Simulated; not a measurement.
## Property card for Ni

Ni:
```cif
data_Ni
_chemical_formula_sum 'Ni1'
_space_group_name_H-M_alt 'P 1'
_space_group_IT_number 1
_cell_length_a 2.45955
_cell_length_b 2.45955
_cell_length_c 2.45955
_cell_angle_alpha 60.000
_cell_angle_beta 60.000
_cell_angle_gamma 60.000
loop_
_space_group_symop_operation_xyz
  'x, y, z'
loop_
_atom_site_label
_atom_site_type_symbol
_atom_site_fract_x
_atom_site_fract_y
_atom_site_fract_z
_atom_site_occupancy
Ni1 Ni 0.00000 0.00000 0.00000 1
```
Starting moments (μB, in the order of the atoms Ni): 0.7.

Space group Fm-3m (No. 225), fcc (Cu type); conventional cell a = 3.4783 Å, b = 3.4783 Å, c = 3.4783 Å, α = 90.00°, β = 90.00°, γ = 90.00°.

Method: PBE+D3(BJ) in a plane-wave PAW code. Structure relaxed to zero pressure with the same functional. Other levels are named where they apply.

**Cell and energy**

```yaml
volume_per_atom: 10.52 Å³
density: 9.26 g/cm³
```

**Electronic structure**

```yaml
electronic_character: metallic (no gap)
Density of states at the Fermi level: 1.6 states/eV per atom (mean over ±0.08 eV)
```

**Magnetism**

```yaml
magnetic_order: ferromagnetic
net_moment: 0.63 μB per atom
```

**Mechanics**

```yaml
Bulk modulus (Birch–Murnaghan fit): 218 GPa
Pressure derivative B′: 5.1
Elastic constants (relaxed ions, GPa): C11 = 306, C12 = 176, C44 = 150
mechanical_stability: stable (all eigenvalues of C positive)
hill_bulk_and_shear_moduli: 219 and 107 GPa
Young's modulus: 276 GPa
Poisson's ratio: 0.29
debye_temperature_from_the_elastic_constants: 515 K
```

Measured values beside these (the calculation is for a static lattice, so differences also hold thermal and zero-point effects unless the basis says static lattice):

| quantity | measured | PBE+D3(BJ) | basis and source |
|---|---|---|---|
| a (Å) | 3.508 | 3.478 | static lattice; 0 K; static lattice: zero-point anharmonic expansion removed; as given in Daniel Mejia-Rodriguez, S. B. Trickey, Physical review. B. (2018), arXiv:1807.09216 |
| B₀ (GPa) | 192 | 218 | static lattice; 0 K; 0 K value with the zero-point phonon effect removed; as given in Daniel Mejia-Rodriguez, S. B. Trickey, Physical review. B. (2018), arXiv:1807.09216 |
| C11 (GPa) | 261 | 306 | 0 K or low temperature; 0 K; low-temperature values given for 0 K; zero-point effects included; as given in Changle Li, Song Lu, Levente Vitos, Scripta Materialia (2021), arXiv:2102.01972 |
| C12 (GPa) | 151 | 176 | 0 K or low temperature; 0 K; low-temperature values given for 0 K; zero-point effects included; as given in Changle Li, Song Lu, Levente Vitos, Scripta Materialia (2021), arXiv:2102.01972 |
| C44 (GPa) | 132 | 150 | 0 K or low temperature; 0 K; low-temperature values given for 0 K; zero-point effects included; as given in Changle Li, Song Lu, Levente Vitos, Scripta Materialia (2021), arXiv:2102.01972 |

Symmetry was held in the PBE+D3(BJ) relaxation. Spin order of the final state: ferromagnetic, chosen from 3 collinear starts compared on coarse meshes (ties went to the first, and starts can fall back to one state), not a proven ground state. Textbook magnetic order: ferromagnetic. The pairwise dispersion correction was not fitted to metals. As this level gives no gap, shear constants depend on the k-mesh and smearing (Fermi–Dirac, 0.1 eV here). On the denser mesh and wider smearing of the elastic run this cell carries a stress of 0.3 GPa.

Potentials: the later of the program's two PAW sets.
